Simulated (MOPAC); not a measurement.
# C4H7NO (2-methyloxazoline): MNDO

We compute a geometry optimisation of C4H7NO (2-methyloxazoline). 

The calculation is run with MOPAC 23.2.5.

1 further run of the same task is left out (it didn't finish).

**What was measured.**

CRC Handbook of Chemistry and Physics quotes, for the gas at 298.15 K: heat of formation -31.2 kcal/mol.

How close the calculation comes is told below.

## Step 1: The structure to begin with

C4H7NO: 13 atoms, total charge 0, spin state singlet. SMILES: `CC1=NCCO1`. All atoms were displaced at random from a relaxed shape. The run starts from this shape.

Bond lengths: C1–C2 1.487 Å, C2–N3 1.254 Å, N3–C4 1.450 Å, C4–C5 1.550 Å, C2–O6 1.374 Å, C5–O6 1.434 Å, C1–H7 1.109 Å, C1–H8 1.115 Å, C1–H9 1.071 Å, C4–H10 1.092 Å, C4–H11 1.068 Å, C5–H12 1.083 Å, C5–H13 1.100 Å. Some angles: C1–C2–N3 127.2°, C1–C2–O6 115.0°, N3–C2–O6 117.8°, C2–N3–C4 108.2°, N3–C4–C5 104.1°, C4–C5–O6 104.1°, C2–O6–C5 105.8°, C2–C1–H7 107.0°, C2–C1–H8 110.0°, C2–C1–H9 111.0°.

## Step 2: A structure relaxation at MNDO

The input, run.mop:

```
MNDO CYCLES=300 MULLIK DISP GNORM=0.02 PRECISE EF THREADS=1 AUX(PRECISION=6)


C     -1.361232    -0.803888     1.455252
C     -0.382446    -0.340715     0.436741
N      0.523122    -1.017306    -0.107048
C      1.239747    -0.156576    -1.028081
C      0.538882     1.217713    -0.882340
O     -0.487057     0.984870     0.091485
H     -1.193282    -1.891000     1.596515
H     -2.400788    -0.648413     1.084469
H     -1.233043    -0.277139     2.378853
H      2.290140    -0.103811    -0.733967
H      1.167604    -0.538110    -2.023417
H      0.072096     1.566751    -1.795609
H      1.206405     2.001091    -0.493628
```

Started as:

```
$ mopac run.mop
```

run.out:

```text
MOPAC v23.2.5
MNDO CALCULATION RESULTS

 *  MNDO       - The MNDO Hamiltonian to be used
 *  PRECISE    - TIGHTER CRITERIA TO BE USED
 *  EF         - USE EF ROUTINE FOR MINIMUM SEARCH
 *  THREADS=1  - MULTI-THREADING NOT USED
 *  CYCLES=    - DO A MAXIMUM OF 300 STEPS
 *  GNORM      - EXIT WHEN GRADIENT NORM DROPS BELOW 0.020
 *  AUX        - OUTPUT AUXILIARY INFORMATION
 *  DISP       - PRINT DISPERSION AND HYDROGEN BOND ENERGIES
 *  MULLIK     - THE MULLIKEN ANALYSIS TO BE PERFORMED
MNDO CYCLES=300 MULLIK DISP GNORM=0.02 PRECISE EF THREADS=1 AUX(PRECISION=6)

   ATOM   CHEMICAL          X               Y               Z
  NUMBER   SYMBOL      (ANGSTROMS)     (ANGSTROMS)     (ANGSTROMS)

     1       C         -1.36123200  *  -0.80388800  *   1.45525200  *
     2       C         -0.38244600  *  -0.34071500  *   0.43674100  *
     3       N          0.52312200  *  -1.01730600  *  -0.10704800  *
     4       C          1.23974700  *  -0.15657600  *  -1.02808100  *
     5       C          0.53888200  *   1.21771300  *  -0.88234000  *
     6       O         -0.48705700  *   0.98487000  *   0.09148500  *
     7       H         -1.19328200  *  -1.89100000  *   1.59651500  *
     8       H         -2.40078800  *  -0.64841300  *   1.08446900  *
     9       H         -1.23304300  *  -0.27713900  *   2.37885300  *
    10       H          2.29014000  *  -0.10381100  *  -0.73396700  *
    11       H          1.16760400  *  -0.53811000  *  -2.02341700  *
    12       H          0.07209600  *   1.56675100  *  -1.79560900  *
    13       H          1.20640500  *   2.00109100  *  -0.49362800  *

          CARTESIAN COORDINATES

    NO.       ATOM           X           Y           Z

     1         C         -1.3612     -0.8039      1.4553
     2         C         -0.3824     -0.3407      0.4367
     3         N          0.5231     -1.0173     -0.1070
     4         C          1.2397     -0.1566     -1.0281
     5         C          0.5389      1.2177     -0.8823
     6         O         -0.4871      0.9849      0.0915
     7         H         -1.1933     -1.8910      1.5965
     8         H         -2.4008     -0.6484      1.0845
     9         H         -1.2330     -0.2771      2.3789
    10         H          2.2901     -0.1038     -0.7340
    11         H          1.1676     -0.5381     -2.0234
    12         H          0.0721      1.5668     -1.7956
    13         H          1.2064      2.0011     -0.4936

           Empirical Formula: C4 H7 N O  =    13 atoms

      MOLECULAR POINT GROUP   :   Cs

      RHF CALCULATION, NO. OF DOUBLY OCCUPIED LEVELS = 17

          Geometry optimization using EF

          DIAGONAL MATRIX USED AS START HESSIAN

 CYCLE:     1 TIME:   0.008 TIME LEFT:  2.00D  GRAD.:   179.324 HEAT: -32.00745
 CYCLE:     2 TIME:   0.008 TIME LEFT:  2.00D  GRAD.:   162.357 HEAT: -33.63243
 CYCLE:     3 TIME:   0.004 TIME LEFT:  2.00D  GRAD.:    96.466 HEAT: -36.19856
 CYCLE:     4 TIME:   0.008 TIME LEFT:  2.00D  GRAD.:    47.538 HEAT: -38.35920
 CYCLE:     5 TIME:   0.008 TIME LEFT:  2.00D  GRAD.:    32.436 HEAT: -38.80119
 CYCLE:     6 TIME:   0.008 TIME LEFT:  2.00D  GRAD.:    30.454 HEAT: -39.09077
 CYCLE:     7 TIME:   0.004 TIME LEFT:  2.00D  GRAD.:    23.375 HEAT: -39.37548
 CYCLE:     8 TIME:   0.004 TIME LEFT:  2.00D  GRAD.:    34.698 HEAT: -39.37975
 CYCLE:     9 TIME:   0.008 TIME LEFT:  2.00D  GRAD.:    20.054 HEAT: -39.55709
 CYCLE:    10 TIME:   0.008 TIME LEFT:  2.00D  GRAD.:    10.690 HEAT: -39.65009
 CYCLE:    11 TIME:   0.008 TIME LEFT:  2.00D  GRAD.:     7.991 HEAT: -39.66633
 CYCLE:    12 TIME:   0.004 TIME LEFT:  2.00D  GRAD.:     5.047 HEAT: -39.67934
 CYCLE:    13 TIME:   0.004 TIME LEFT:  2.00D  GRAD.:     4.981 HEAT: -39.68324
 CYCLE:    14 TIME:   0.008 TIME LEFT:  2.00D  GRAD.:     4.888 HEAT: -39.68898
 CYCLE:    15 TIME:   0.004 TIME LEFT:  2.00D  GRAD.:     3.308 HEAT: -39.69223
 CYCLE:    16 TIME:   0.000 TIME LEFT:  2.00D  GRAD.:     1.475 HEAT: -39.69492
 CYCLE:    17 TIME:   0.004 TIME LEFT:  2.00D  GRAD.:     2.196 HEAT: -39.69514
 CYCLE:    18 TIME:   0.004 TIME LEFT:  2.00D  GRAD.:     1.524 HEAT: -39.69658
 CYCLE:    19 TIME:   0.004 TIME LEFT:  2.00D  GRAD.:     1.518 HEAT: -39.69739
 CYCLE:    20 TIME:   0.004 TIME LEFT:  2.00D  GRAD.:     0.848 HEAT: -39.69846
 CYCLE:    21 TIME:   0.008 TIME LEFT:  2.00D  GRAD.:     0.771 HEAT: -39.69900
 CYCLE:    22 TIME:   0.004 TIME LEFT:  2.00D  GRAD.:     0.435 HEAT: -39.69921
 CYCLE:    23 TIME:   0.004 TIME LEFT:  2.00D  GRAD.:     0.777 HEAT: -39.69925
 CYCLE:    24 TIME:   0.004 TIME LEFT:  2.00D  GRAD.:     0.297 HEAT: -39.69946
 CYCLE:    25 TIME:   0.004 TIME LEFT:  2.00D  GRAD.:     0.217 HEAT: -39.69956
 CYCLE:    26 TIME:   0.004 TIME LEFT:  2.00D  GRAD.:     0.285 HEAT: -39.69966
 CYCLE:    27 TIME:   0.004 TIME LEFT:  2.00D  GRAD.:     0.251 HEAT: -39.69973
 CYCLE:    28 TIME:   0.008 TIME LEFT:  2.00D  GRAD.:     0.197 HEAT: -39.69980
 CYCLE:    29 TIME:   0.004 TIME LEFT:  2.00D  GRAD.:     0.208 HEAT: -39.69989
 CYCLE:    30 TIME:   0.004 TIME LEFT:  2.00D  GRAD.:     0.193 HEAT: -39.69996
 CYCLE:    31 TIME:   0.004 TIME LEFT:  2.00D  GRAD.:     0.124 HEAT: -39.70000
 CYCLE:    32 TIME:   0.004 TIME LEFT:  2.00D  GRAD.:     0.096 HEAT: -39.70003
 CYCLE:    33 TIME:   0.004 TIME LEFT:  2.00D  GRAD.:     0.089 HEAT: -39.70005
 CYCLE:    34 TIME:   0.008 TIME LEFT:  2.00D  GRAD.:     0.057 HEAT: -39.70006
 CYCLE:    35 TIME:   0.004 TIME LEFT:  2.00D  GRAD.:     0.028 HEAT: -39.70006
 CYCLE:    36 TIME:   0.004 TIME LEFT:  2.00D  GRAD.:     0.027 HEAT: -39.70006
 CYCLE:    37 TIME:   0.004 TIME LEFT:  2.00D  GRAD.:     0.034 HEAT: -39.70006
 CYCLE:    38 TIME:   0.004 TIME LEFT:  2.00D  GRAD.:     0.035 HEAT: -39.70007
 CYCLE:    39 TIME:   0.000 TIME LEFT:  2.00D  GRAD.:     0.043 HEAT: -39.70007
 CYCLE:    40 TIME:   0.004 TIME LEFT:  2.00D  GRAD.:     0.036 HEAT: -39.70007
 CYCLE:    41 TIME:   0.004 TIME LEFT:  2.00D  GRAD.:     0.113 HEAT: -39.70007
 CYCLE:    42 TIME:   0.004 TIME LEFT:  2.00D  GRAD.:     0.052 HEAT: -39.70008
 CYCLE:    43 TIME:   0.004 TIME LEFT:  2.00D  GRAD.:     0.037 HEAT: -39.70009
 CYCLE:    44 TIME:   0.004 TIME LEFT:  2.00D  GRAD.:     0.032 HEAT: -39.70010
 CYCLE:    45 TIME:   0.004 TIME LEFT:  2.00D  GRAD.:     0.032 HEAT: -39.70013
 CYCLE:    46 TIME:   0.004 TIME LEFT:  2.00D  GRAD.:     0.029 HEAT: -39.70015
 CYCLE:    47 TIME:   0.008 TIME LEFT:  2.00D  GRAD.:     0.046 HEAT: -39.70019
 CYCLE:    48 TIME:   0.004 TIME LEFT:  2.00D  GRAD.:     0.065 HEAT: -39.70021
 CYCLE:    49 TIME:   0.004 TIME LEFT:  2.00D  GRAD.:     0.096 HEAT: -39.70021
 CYCLE:    50 TIME:   0.008 TIME LEFT:  2.00D  GRAD.:     0.110 HEAT: -39.70019
 CYCLE:    51 TIME:   0.004 TIME LEFT:  2.00D  GRAD.:     0.204 HEAT: -39.70026
 CYCLE:    52 TIME:   0.004 TIME LEFT:  2.00D  GRAD.:     0.153 HEAT: -39.70030
 CYCLE:    53 TIME:   0.004 TIME LEFT:  2.00D  GRAD.:     0.073 HEAT: -39.70033
 CYCLE:    54 TIME:   0.008 TIME LEFT:  2.00D  GRAD.:     0.165 HEAT: -39.70031
 CYCLE:    55 TIME:   0.004 TIME LEFT:  2.00D  GRAD.:     0.067 HEAT: -39.70035
 CYCLE:    56 TIME:   0.004 TIME LEFT:  2.00D  GRAD.:     0.215 HEAT: -39.70035
 CYCLE:    57 TIME:   0.004 TIME LEFT:  2.00D  GRAD.:     0.131 HEAT: -39.70022
 CYCLE:    58 TIME:   0.008 TIME LEFT:  2.00D  GRAD.:     0.075 HEAT: -39.70035
 CYCLE:    59 TIME:   0.004 TIME LEFT:  2.00D  GRAD.:     1.627 HEAT: -39.69652
 CYCLE:    60 TIME:   0.004 TIME LEFT:  2.00D  GRAD.:     0.168 HEAT: -39.70039
 CYCLE:    61 TIME:   0.004 TIME LEFT:  2.00D  GRAD.:     0.301 HEAT: -39.70018
 CYCLE:    62 TIME:   0.008 TIME LEFT:  2.00D  GRAD.:     0.042 HEAT: -39.70034
 CYCLE:    63 TIME:   0.004 TIME LEFT:  2.00D  GRAD.:     0.333 HEAT: -39.70011
 CYCLE:    64 TIME:   0.004 TIME LEFT:  2.00D  GRAD.:     0.264 HEAT: -39.70036
 CYCLE:    65 TIME:   0.008 TIME LEFT:  2.00D  GRAD.:     1.827 HEAT: -39.69417
 CYCLE:    66 TIME:   0.004 TIME LEFT:  2.00D  GRAD.:     0.127 HEAT: -39.70041
 CYCLE:    67 TIME:   0.004 TIME LEFT:  2.00D  GRAD.:     0.124 HEAT: -39.70042
 CYCLE:    68 TIME:   0.004 TIME LEFT:  2.00D  GRAD.:     0.157 HEAT: -39.70042
 CYCLE:    69 TIME:   0.004 TIME LEFT:  2.00D  GRAD.:     0.086 HEAT: -39.70035
 CYCLE:    70 TIME:   0.008 TIME LEFT:  2.00D  GRAD.:     0.065 HEAT: -39.70039
 CYCLE:    71 TIME:   0.004 TIME LEFT:  2.00D  GRAD.:     0.072 HEAT: -39.70042
 CYCLE:    72 TIME:   0.004 TIME LEFT:  2.00D  GRAD.:     0.439 HEAT: -39.70017
 CYCLE:    73 TIME:   0.008 TIME LEFT:  2.00D  GRAD.:     0.028 HEAT: -39.70042
 CYCLE:    74 TIME:   0.004 TIME LEFT:  2.00D  GRAD.:     0.617 HEAT: -39.69974
 CYCLE:    75 TIME:   0.004 TIME LEFT:  2.00D  GRAD.:     0.091 HEAT: -39.70042
 CYCLE:    76 TIME:   0.004 TIME LEFT:  2.00D  GRAD.:     0.089 HEAT: -39.70040
 CYCLE:    77 TIME:   0.008 TIME LEFT:  2.00D  GRAD.:     0.095 HEAT: -39.70039
 CYCLE:    78 TIME:   0.004 TIME LEFT:  2.00D  GRAD.:     0.050 HEAT: -39.70040

 HEAT OF FORMATION IS ESSENTIALLY STATIONARY

 -------------------------------------------------------------------------------
 MNDO CYCLES=300 MULLIK DISP GNORM=0.02 PRECISE EF THREADS=1 AUX(PRECISION=6)

     GEOMETRY OPTIMISED USING EIGENVECTOR FOLLOWING (EF).
     SCF FIELD WAS ACHIEVED

                              MNDO CALCULATION

          FINAL HEAT OF FORMATION =        -39.70040 KCAL/MOL =    -166.10648 KJ/MOL

          TOTAL ENERGY            =     -26299.23954 KCAL/MOL = ELECTRONIC ENERGY + CORE-CORE REPULSION
          ENERGY OF ATOMS         =      26259.53914 KCAL/MOL
                              SUM =        -39.70040 KCAL/MOL
          DISPERSION ENERGY       =          0.00000 KCAL/MOL
                              SUM =        -39.70040 KCAL/MOL = FINAL HEAT OF FORMATION

          TOTAL ENERGY            =      -1140.44296 EV
          ELECTRONIC ENERGY       =      -4208.17896 EV
          CORE-CORE REPULSION     =       3067.73599 EV
          COSMO AREA              =        122.92 SQUARE ANGSTROMS
          COSMO VOLUME            =        108.95 CUBIC ANGSTROMS

          GRADIENT NORM           =          0.04972          =       0.01379 PER ATOM
          IONIZATION POTENTIAL    =         10.385977 EV
          HOMO LUMO ENERGIES (EV) =        -10.386  0.704
          NO. OF FILLED LEVELS    =         17
          MOLECULAR WEIGHT        =         85.1054         POINT GROUP:  Cs

          MOLECULAR DIMENSIONS (Angstroms)

            Atom       Atom       Distance
            H    11    H     9     5.16805
            H    13    H     7     4.23821
            H     8    H    10     2.94982

          SCF CALCULATIONS        =         86

          WALL-CLOCK TIME         =      0.398 SECONDS
          COMPUTATION TIME        =      0.284 SECONDS

   ATOM   CHEMICAL          X               Y               Z
  NUMBER   SYMBOL      (ANGSTROMS)     (ANGSTROMS)     (ANGSTROMS)

     1       C         -1.39520056  *  -0.82949436  *   1.48014956  *
     2       C         -0.40740978  *  -0.33395655  *   0.46097603  *
     3       N          0.53380144  *  -1.02862936  *  -0.12766262  *
     4       C          1.26031327  *  -0.14622747  *  -1.04778180  *
     5       C          0.54722852  *   1.23357970  *  -0.88184596  *
     6       O         -0.46652143  *   0.98516877  *   0.07925052  *
     7       H         -1.23253232  *  -1.90319361  *   1.70232580  *
     8       H         -2.43355094  *  -0.70774117  *   1.10803676  *
     9       H         -1.29554346  *  -0.26214775  *   2.42860696  *
    10       H          2.33888914  *  -0.10344430  *  -0.77619401  *
    11       H          1.19931510  *  -0.53444099  *  -2.08916586  *
    12       H          0.08514701  *   1.60163095  *  -1.82844254  *
    13       H          1.22940774  *   2.03429476  *  -0.50966428  *

                             CARTESIAN COORDINATES

   1    C       -1.395200561    -0.829494357     1.480149556
   2    C       -0.407409785    -0.333956553     0.460976032
   3    N        0.533801443    -1.028629356    -0.127662621
   4    C        1.260313271    -0.146227469    -1.047781799
   5    C        0.547228522     1.233579704    -0.881845959
   6    O       -0.466521430     0.985168771     0.079250519
   7    H       -1.232532319    -1.903193610     1.702325796
   8    H       -2.433550938    -0.707741174     1.108036764
   9    H       -1.295543464    -0.262147751     2.428606962
  10    H        2.338889145    -0.103444305    -0.776194009
  11    H        1.199315096    -0.534440987    -2.089165859
  12    H        0.085147014     1.601630954    -1.828442540
  13    H        1.229407742     2.034294758    -0.509664284

           Empirical Formula: C4 H7 N O  =    13 atoms

      MOLECULAR POINT GROUP   :   Cs

                  EIGENVALUES
 -45.68431 -35.82575 -34.23945 -29.19682 -24.38228 -20.97508 -17.11005 -17.09332
 -16.59268 -14.78854 -14.49920 -14.22002 -13.98547 -13.19320 -12.91038 -11.63129
 -10.38598   0.70438   2.91106   3.18454   3.29922   3.72064   3.88021   4.13288
   4.20433   4.34737   4.55783   4.73827   5.44793   5.68002   6.84670

              NET ATOMIC CHARGES AND DIPOLE CONTRIBUTIONS

  ATOM NO.   TYPE          CHARGE      No. of ELECS.   s-Pop       p-Pop
    1          C           0.094435        3.9056     1.20397     2.70160
    2          C           0.146175        3.8538     1.25362     2.60021
    3          N          -0.299007        5.2990     1.75704     3.54197
    4          C           0.039345        3.9607     1.23534     2.72531
    5          C           0.108882        3.8911     1.23856     2.65256
    6          O          -0.276753        6.2768     1.83329     4.44346
    7          H           0.026566        0.9734     0.97343
    8          H           0.018919        0.9811     0.98108
    9          H           0.018922        0.9811     0.98108
   10          H           0.034896        0.9651     0.96510
   11          H           0.034883        0.9651     0.96512
   12          H           0.026375        0.9736     0.97363
   13          H           0.026362        0.9736     0.97364
 DIPOLE           X         Y         Z       TOTAL
 POINT-CHG.    -0.278     0.197     0.176     0.383
 HYBRID         0.119     0.819    -0.372     0.908
 SUM           -0.159     1.017    -0.196     1.047

          ATOMIC ORBITAL ELECTRON POPULATIONS

     Atom    s        px        py        pz
    1  C   1.20397   0.88684   0.93131   0.88345
    2  C   1.25362   0.91266   0.78032   0.90723
    3  N   1.75704   1.09934   1.30460   1.13802
    4  C   1.23534   0.93475   0.86573   0.92483
    5  C   1.23856   0.84494   0.94842   0.85919
    6  O   1.83329   1.56852   1.30230   1.57264
    7  H   0.97343
    8  H   0.98108
    9  H   0.98108
   10  H   0.96510
   11  H   0.96512
   12  H   0.97363
   13  H   0.97364

           MULLIKEN POPULATION ANALYSIS

        MULLIKEN POPULATIONS AND CHARGES

      NO.  ATOM   POPULATION      CHARGE
        1    C     3.985806      0.014194
        2    C     3.811947      0.188053
        3    N     5.341822     -0.341822
        4    C     4.011146     -0.011146
        5    C     3.936025      0.063975
        6    O     6.333996     -0.333996
        7    H     0.939893      0.060107
        8    H     0.949847      0.050153
        9    H     0.949829      0.050171
       10    H     0.930316      0.069684
       11    H     0.930330      0.069670
       12    H     0.939515      0.060485
       13    H     0.939530      0.060470

          Chemical-Potential Equalization

          Energy                    =                  NaN   kcal/mol
          Pot(1)                    =                  NaN   eV
          Dipole correction(1)      =                  NaN   au

 *                    *
 * JOB ENDED NORMALLY *
 *                    *

 TOTAL JOB TIME:             0.40 SECONDS

 == MOPAC DONE ==
```

Run time: 0.42 s. Hardware: 1 thread of Arm Neoverse N1, shared host.

The path in brief:

| step | energy from the first frame kept (eV) | largest force (eV/Å) |
| --- | --- | --- |
| 0 | 0.0000 | 4.9819 |
| 4 | -0.2946 | 0.5935 |
| 8 | -0.3274 | 0.4844 |
| 12 | -0.3329 | 0.0959 |
| 16 | -0.3334 | 0.0456 |
| 20 | -0.3335 | 0.0175 |
| 24 | -0.3336 | 0.0051 |
| 28 | -0.3336 | 0.0041 |
| 32 | -0.3336 | 0.0014 |
| 36 | -0.3336 | 0.0007 |
| 40 | -0.3336 | 0.0025 |
| 44 | -0.3336 | 0.0006 |
| 48 | -0.3336 | 0.0023 |
| 52 | -0.3336 | 0.0014 |
| 56 | -0.3336 | 0.0024 |
| 60 | -0.3336 | 0.0079 |
| 64 | -0.3333 | 0.0369 |
| 68 | -0.3336 | 0.0019 |
| 72 | -0.3336 | 0.0006 |
| 76 | -0.3336 | 0.0022 |
| 77 | -0.3336 | 0.0010 |

After the run. Bond lengths: C1–C2 1.503 Å, C2–N3 1.310 Å, N3–C4 1.467 Å, C4–C5 1.562 Å, C2–O6 1.375 Å, C5–O6 1.419 Å, C1–H7 1.108 Å, C1–H8 1.110 Å, C1–H9 1.110 Å, C4–H10 1.113 Å, C4–H11 1.113 Å, C5–H12 1.116 Å, C5–H13 1.116 Å. Some angles: C1–C2–N3 127.0°, C1–C2–O6 118.4°, N3–C2–O6 114.5°, C2–N3–C4 108.6°, N3–C4–C5 103.8°, C4–C5–O6 104.1°, C2–O6–C5 109.0°, C2–C1–H7 111.0°, C2–C1–H8 110.6°, C2–C1–H9 110.6°.

## Step 3: Results

At MNDO:

| quantity | value |
| --- | --- |
| total energy at the end | -41.91051 Eh |
| dipole moment | 1.05 D |
| HOMO energy | -10.39 eV |
| LUMO energy | 0.70 eV |
| HOMO–LUMO gap | 11.09 eV |
| heat of formation | -39.7 kcal/mol |

**Reading.** At the final geometry: Bond lengths: C1–C2 1.503 Å, C2–N3 1.310 Å, N3–C4 1.467 Å, C4–C5 1.562 Å, C2–O6 1.375 Å, C5–O6 1.419 Å, C1–H7 1.108 Å, C1–H8 1.110 Å, C1–H9 1.110 Å, C4–H10 1.113 Å, C4–H11 1.113 Å, C5–H12 1.116 Å, C5–H13 1.116 Å. Some angles: C1–C2–N3 127.0°, C1–C2–O6 118.4°, N3–C2–O6 114.5°, C2–N3–C4 108.6°, N3–C4–C5 103.8°, C4–C5–O6 104.1°, C2–O6–C5 109.0°, C2–C1–H7 111.0°, C2–C1–H8 110.6°, C2–C1–H9 110.6°. The optimisation took 77 steps and changed the energy by -0.334 eV. The measured heat of formation at 298 K is -31.2 kcal/mol (CRC Handbook of Chemistry and Physics); the method is off by -8.5 kcal/mol.
